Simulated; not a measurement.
# SiPN (singlet): PBE, r2SCAN, PBE0, B3LYP, wB97M-V, B2PLYP, RPA-PBE over vertical spin and charge gaps, cc-pVTZ

Aim: run SiPN (singlet) with these functionals over vertical spin and charge gaps, and hold them against the top wave-function level at the same points.

Computed with an electronic-structure code, Gaussian basis. Level: cc-pVTZ, all electrons in the functionals, frozen cores in the correlation of double hybrids and RPA.

Plan: PBE, r2SCAN, PBE0, B3LYP, wB97M-V, B2PLYP, RPA-PBE, at charge 0, singlet; charge 1, doublet.

3 further runs of the same task are left out: 3 set aside as unsound or not needed.

### Step 1. What is computed

The geometry is a PBE0/def2-TZVP stationary point (not a proven minimum).

3 atoms, charge 0, spin multiplicity 1.

Atoms are counted from 1 here; the program's logs count them from 0.

Bond lengths: P1–N2 1.566 Å, N2–Si3 1.632 Å. Angles: P1–N2–Si3 180.0°.

No dispersion term is added; wB97M-V holds VV10 nonlocal correlation. B3LYP takes the VWN-RPA correlation.

The geometry shown and the zero of energy belong to the point charge 0, singlet. The yardstick, UCCSD(T), and other wave-function levels (R restricted, U unrestricted, valence and pair active spaces) come from earlier runs.

### Step 2. PBE, charge 0, singlet

Input file in.yaml:

```yaml
crystal:
  periodic: [false, false, false]
  atoms:
    - {symbol: P, position_ang: [0.000000, 0.000000, 1.588200]}
    - {symbol: N, position_ang: [0.000000, 0.000000, 0.021900]}
    - {symbol: Si, position_ang: [0.000000, 0.000000, -1.610100]}
basis:
  gaussian: {orbitals: cc-pVTZ}
magnetization: {spin_polarized: true, initial_magnetization: 0}
hamiltonian: {xc: {name: PBE}}
output: {orbitals: {seedname: orbitals}}
```

Command:

```sh
> dft run in.yaml --threads 1 --pin off --events-out ev --progress --plain --max-ram 4096MiB --backend cpu
```

Log:

```text
Functional definition: PBE
  name "PBE"
  cite "Perdew, Burke & Ernzerhof, Phys. Rev. Lett. 77, 3865 (1996) doi:10.1103/PhysRevLett.77.3865"
  parent pbe
  parameter kappa = 0.804
  parameter beta = 0.06672455060314922
  exchange = pbe_x(kappa = kappa, mu = beta*pi^2/3)
  correlation = pbe_c(beta = beta)
715 factors; their error is unknown
mean field evaluation 1: about -18632.5059 eV, gradient 5.6e1 eV
mean field evaluation 2: about -18526.2657 eV, gradient 1.2e2 eV
mean field evaluation 4: about -18629.7927 eV, gradient 4.0e1 eV
mean field evaluation 8: about -18645.2265 eV, gradient 3.9e0 eV
mean field evaluation 16: about -18645.3167 eV, gradient 7.6e-2 eV
mean field evaluation 32: about -18540.7935 eV, gradient 1.2e2 eV
mean field evaluation 64: about -18645.9613 eV, gradient 8.2e-4 eV
mean field evaluation 96: about -18645.5657 eV, gradient 5.3e0 eV
mean field -18645.96132693 eV, -685.2264400782 hartree, gradient 1.8e-5 eV, S^2 1.012983; 7 other end points of the search recorded, 0 dependent functions left out
reference -18645.96135458 eV, -685.2264410942 hartree; 18, 18 occupied and 80, 80 virtual orbitals, 715 factors
Total energy: -18645.96135458 eV, -685.2264410942 hartree
```

Run time: 12 s. Hardware: 1 thread of AMD EPYC 7R13, shared host.

From the report: ⟨S²⟩ of the determinant 1.013 (pure singlet: 0.00). The determinant is far from a pure spin state, so its energy mixes those of several spin states (harmless only where they are near-degenerate, as at dissociation).

### Step 3. PBE, charge 1, doublet

in.yaml, as its differences from that of step 2:

```diff
@@ -8,3 +8,4 @@
   gaussian: {orbitals: cc-pVTZ}
-magnetization: {spin_polarized: true, initial_magnetization: 0}
+total_charge: 1
+magnetization: {spin_polarized: true, initial_magnetization: 1}
 hamiltonian: {xc: {name: PBE}}
```

Command:

```sh
> dft run in.yaml --threads 2 --pin off --events-out ev --progress --plain --max-ram 24576MiB --backend cuda --devices 0, --max-vram 18GiB
```

Log:

```text
Functional definition: PBE
  name "PBE"
  cite "Perdew, Burke & Ernzerhof, Phys. Rev. Lett. 77, 3865 (1996) doi:10.1103/PhysRevLett.77.3865"
  parent pbe
  parameter kappa = 0.804
  parameter beta = 0.06672455060314922
  exchange = pbe_x(kappa = kappa, mu = beta*pi^2/3)
  correlation = pbe_c(beta = beta)
715 factors; their error is unknown
mean field evaluation 1: about -18610.0594 eV, gradient 8.5e1 eV
mean field evaluation 2: about -18455.8344 eV, gradient 1.3e2 eV
mean field evaluation 4: about -18590.0857 eV, gradient 6.1e1 eV
mean field evaluation 8: about -18638.4580 eV, gradient 8.5e-1 eV
mean field evaluation 16: about -18638.4273 eV, gradient 3.3e-4 eV
mean field -18638.42732060 eV, -684.9495704522 hartree, gradient 4.6e-6 eV, S^2 0.757251; 1 other end points of the search recorded, 0 dependent functions left out
reference -18638.42735258 eV, -684.9495716276 hartree; 18, 17 occupied and 80, 81 virtual orbitals, 715 factors
Total energy: -18638.42735258 eV, -684.9495716276 hartree
```

Wall time 14 s (1 × H100 (card shared with other runs) with 2 threads of AMD EPYC 7R13, shared host); peak host memory 0.76 GiB.

From the report: ⟨S²⟩ of the determinant 0.757 (pure doublet: 0.75).

From charge 0, singlet: +173.7 kcal/mol.

### Step 4. r2SCAN, charge 0, singlet

in.yaml, as its differences from that of step 3:

```diff
@@ -8,5 +8,3 @@
   gaussian: {orbitals: cc-pVTZ}
-total_charge: 1
-magnetization: {spin_polarized: true, initial_magnetization: 1}
-hamiltonian: {xc: {name: PBE}}
-output: {orbitals: {seedname: orbitals}}
+magnetization: {spin_polarized: true, initial_magnetization: 0}
+hamiltonian: {xc: {name: r2SCAN}}
```

Command:

```sh
> dft run in.yaml --threads 1 --pin off --events-out ev --progress --plain --max-ram 4096MiB --backend cpu
```

Log, shortened:

```text
Functional definition: r2SCAN
  name "r2SCAN"
  cite "Furness, Kaplan, Ning, Perdew & Sun, J. Phys. Chem. Lett. 11, 8208 (2020) doi:10.1021/acs.jpclett.0c02405"
  cite "Furness, Kaplan, Ning, Perdew & Sun, J. Phys. Chem. Lett. 11, 9248 (2020) doi:10.1021/acs.jpclett.0c03077"
  parent r2scan
[...]
715 factors; their error is unknown
[...]
mean field -18653.61505027 eV, -685.5077092232 hartree, gradient 1.9e-5 eV, S^2 1.033275; 7 other end points of the search recorded, 0 dependent functions left out
reference -18653.61506030 eV, -685.5077095918 hartree; 18, 18 occupied and 80, 80 virtual orbitals, 715 factors
Total energy: -18653.61506030 eV, -685.5077095918 hartree
```

Run time: 28 s. Hardware: 1 thread of AMD EPYC 7R13, shared host; peak memory 0.27 GiB.

From the report: ⟨S²⟩ of the determinant 1.033 (pure singlet: 0.00). The determinant is far from a pure spin state, so its energy mixes those of several spin states (harmless only where they are near-degenerate, as at dissociation).

### Step 5. r2SCAN, charge 1, doublet

in.yaml, as its differences from that of step 4:

```diff
@@ -8,3 +8,5 @@
   gaussian: {orbitals: cc-pVTZ}
-magnetization: {spin_polarized: true, initial_magnetization: 0}
+total_charge: 1
+magnetization: {spin_polarized: true, initial_magnetization: 1}
 hamiltonian: {xc: {name: r2SCAN}}
+output: {forces: true}
```

Command:

```sh
> dft run in.yaml --threads 2 --pin off --events-out ev --progress --plain --max-ram 24576MiB --backend cuda --devices 0, --max-vram 18GiB
```

Log, shortened:

```text
Functional definition: r2SCAN
  name "r2SCAN"
  cite "Furness, Kaplan, Ning, Perdew & Sun, J. Phys. Chem. Lett. 11, 8208 (2020) doi:10.1021/acs.jpclett.0c02405"
  cite "Furness, Kaplan, Ning, Perdew & Sun, J. Phys. Chem. Lett. 11, 9248 (2020) doi:10.1021/acs.jpclett.0c03077"
  parent r2scan
[...]
715 factors; their error is unknown
[...]
mean field -18645.92580328 eV, -685.2251346082 hartree, gradient 8.4e-5 eV, S^2 0.765303; 1 other end points of the search recorded, 0 dependent functions left out
[...]
reference -18645.92581433 eV, -685.2251350142 hartree; 18, 17 occupied and 80, 81 virtual orbitals, 715 factors
Total energy: -18645.92581433 eV, -685.2251350142 hartree
Atom 0 at     0.000000     0.000000     1.588200 Å, force     0.000000    -0.000000    -0.799070 eV/Å
Atom 1 at     0.000000     0.000000     0.021900 Å, force    -0.000000     0.000000     1.947584 eV/Å
Atom 2 at     0.000000     0.000000    -1.610100 Å, force    -0.000000    -0.000000    -1.148514 eV/Å
Dipole moment:     0.000000     0.000000    -0.105193 e Å
```

Run time: 8.5 s. Hardware: 1 × H100 (card shared with other runs) with 2 threads of AMD EPYC 7R13, shared host; peak host memory 0.78 GiB.

From the report: ⟨S²⟩ of the determinant 0.765 (pure doublet: 0.75).

From charge 0, singlet: +177.3 kcal/mol.

### Step 6. PBE0, charge 0, singlet

in.yaml, as its differences from that of step 5:

```diff
@@ -8,5 +8,4 @@
   gaussian: {orbitals: cc-pVTZ}
-total_charge: 1
-magnetization: {spin_polarized: true, initial_magnetization: 1}
-hamiltonian: {xc: {name: r2SCAN}}
-output: {forces: true}
+magnetization: {spin_polarized: true, initial_magnetization: 0}
+hamiltonian: {xc: {name: PBE0}}
+output: {orbitals: {seedname: orbitals}}
```

Command:

```sh
> dft run in.yaml --threads 1 --pin off --events-out ev --progress --plain --max-ram 4096MiB --backend cpu
```

Log, shortened:

```text
Functional definition: PBE0
  name "PBE0"
  cite "Adamo & Barone, J. Chem. Phys. 110, 6158 (1999) doi:10.1063/1.478522"
  cite "Perdew, Burke & Ernzerhof, Phys. Rev. Lett. 77, 3865 (1996) doi:10.1103/PhysRevLett.77.3865"
  parent pbe
[...]
746 factors; their error is unknown
[...]
mean field -18647.13228617 eV, -685.2694720366 hartree, gradient 2.4e-5 eV, S^2 1.027379; 6 other end points of the search recorded, 0 dependent functions left out
reference -18647.13230715 eV, -685.2694728075 hartree; 18, 18 occupied and 80, 80 virtual orbitals, 746 factors
Total energy: -18647.13230715 eV, -685.2694728075 hartree
```

Run time: 13 s. Hardware: 1 thread of AMD EPYC 7R13, shared host; peak memory 0.27 GiB.

From the report: ⟨S²⟩ of the determinant 1.027 (pure singlet: 0.00). The determinant is far from a pure spin state, so its energy mixes those of several spin states (harmless only where they are near-degenerate, as at dissociation).

### Step 7. PBE0, charge 1, doublet

in.yaml, as its differences from that of step 6:

```diff
@@ -8,4 +8,5 @@
   gaussian: {orbitals: cc-pVTZ}
-magnetization: {spin_polarized: true, initial_magnetization: 0}
+total_charge: 1
+magnetization: {spin_polarized: true, initial_magnetization: 1}
 hamiltonian: {xc: {name: PBE0}}
-output: {orbitals: {seedname: orbitals}}
+output: {forces: true, orbitals: {seedname: orbitals}}
```

Command:

```sh
> dft run in.yaml --threads 2 --pin off --events-out ev --progress --plain --max-ram 24576MiB --backend cuda --devices 0, --max-vram 18GiB
```

Log, shortened:

```text
Functional definition: PBE0
  name "PBE0"
  cite "Adamo & Barone, J. Chem. Phys. 110, 6158 (1999) doi:10.1063/1.478522"
  cite "Perdew, Burke & Ernzerhof, Phys. Rev. Lett. 77, 3865 (1996) doi:10.1103/PhysRevLett.77.3865"
  parent pbe
[...]
746 factors; their error is unknown
[...]
mean field -18639.63950945 eV, -684.9941175710 hartree, gradient 2.1e-5 eV, S^2 0.762971; 0 other end points of the search recorded, 0 dependent functions left out
[...]
reference -18639.63953354 eV, -684.9941184563 hartree; 18, 17 occupied and 80, 81 virtual orbitals, 746 factors
Total energy: -18639.63953354 eV, -684.9941184563 hartree
Atom 0 at     0.000000     0.000000     1.588200 Å, force     0.000000     0.000000    -0.932022 eV/Å
Atom 1 at     0.000000     0.000000     0.021900 Å, force    -0.000000    -0.000000     1.712759 eV/Å
Atom 2 at     0.000000     0.000000    -1.610100 Å, force     0.000000    -0.000000    -0.780737 eV/Å
Dipole moment:     0.000000     0.000000    -0.149248 e Å
```

Wall time 7 s (1 × H100 (card shared with other runs) with 2 threads of AMD EPYC 7R13, shared host); peak host memory 0.78 GiB.

From the report: ⟨S²⟩ of the determinant 0.763 (pure doublet: 0.75).

From charge 0, singlet: +172.8 kcal/mol.

### Step 8. B3LYP, charge 0, singlet

Input file in.yaml:

```yaml
crystal:
  periodic: [false, false, false]
  atoms:
    - {symbol: P, position_ang: [0.000000, 0.000000, 1.588200]}
    - {symbol: N, position_ang: [0.000000, 0.000000, 0.021900]}
    - {symbol: Si, position_ang: [0.000000, 0.000000, -1.610100]}
basis:
  gaussian: {orbitals: cc-pVTZ}
magnetization: {spin_polarized: true, initial_magnetization: 0}
hamiltonian: {xc: {name: B3LYP}}
```

Command:

```sh
> dft run in.yaml --threads 1 --pin off --events-out ev --progress --plain --max-ram 4096MiB --backend cpu
```

Log, shortened:

```text
Functional definition: B3LYP
  name "B3LYP"
  cite "Stephens, Devlin, Chabalowski & Frisch, J. Phys. Chem. 98, 11623 (1994) doi:10.1021/j100096a001"
  cite "Becke, Phys. Rev. A 38, 3098 (1988) doi:10.1103/PhysRevA.38.3098"
  cite "Lee, Yang & Parr, Phys. Rev. B 37, 785 (1988) doi:10.1103/PhysRevB.37.785"
  cite "Vosko, Wilk & Nusair, Can. J. Phys. 58, 1200 (1980) doi:10.1139/p80-159"
[...]
727 factors; their error is unknown
[...]
mean field -18656.80817965 eV, -685.6250545633 hartree, gradient 2.9e-5 eV, S^2 1.018471; 4 other end points of the search recorded, 0 dependent functions left out
reference -18656.80837188 eV, -685.6250616278 hartree; 18, 18 occupied and 80, 80 virtual orbitals, 727 factors
Total energy: -18656.80837188 eV, -685.6250616278 hartree
```

Run time: 8 s. Hardware: 1 thread of AMD EPYC 7R13, shared host.

From the report: ⟨S²⟩ of the determinant 1.018 (pure singlet: 0.00). The determinant is far from a pure spin state, so its energy mixes those of several spin states (harmless only where they are near-degenerate, as at dissociation).

### Step 9. B3LYP, charge 1, doublet

in.yaml, as its differences from that of step 8:

```diff
@@ -8,3 +8,4 @@
   gaussian: {orbitals: cc-pVTZ}
-magnetization: {spin_polarized: true, initial_magnetization: 0}
+total_charge: 1
+magnetization: {spin_polarized: true, initial_magnetization: 1}
 hamiltonian: {xc: {name: B3LYP}}
```

Command:

```sh
> dft run in.yaml --threads 2 --pin off --events-out ev --progress --plain --max-ram 24576MiB --backend cuda --devices 0, --max-vram 18GiB
```

Log, shortened:

```text
Functional definition: B3LYP
  name "B3LYP"
  cite "Stephens, Devlin, Chabalowski & Frisch, J. Phys. Chem. 98, 11623 (1994) doi:10.1021/j100096a001"
  cite "Becke, Phys. Rev. A 38, 3098 (1988) doi:10.1103/PhysRevA.38.3098"
  cite "Lee, Yang & Parr, Phys. Rev. B 37, 785 (1988) doi:10.1103/PhysRevB.37.785"
  cite "Vosko, Wilk & Nusair, Can. J. Phys. 58, 1200 (1980) doi:10.1139/p80-159"
[...]
727 factors; their error is unknown
[...]
mean field -18649.37498659 eV, -685.3518897568 hartree, gradient 9.3e-6 eV, S^2 0.758695; 1 other end points of the search recorded, 0 dependent functions left out
reference -18649.37519182 eV, -685.3518972989 hartree; 18, 17 occupied and 80, 81 virtual orbitals, 727 factors
Total energy: -18649.37519182 eV, -685.3518972989 hartree
```

Wall time 13 s (1 × H100 (card shared with other runs) with 2 threads of AMD EPYC 7R13, shared host); peak host memory 0.76 GiB.

From the report: ⟨S²⟩ of the determinant 0.759 (pure doublet: 0.75).

From charge 0, singlet: +171.4 kcal/mol.

[end of part 1 of 2]
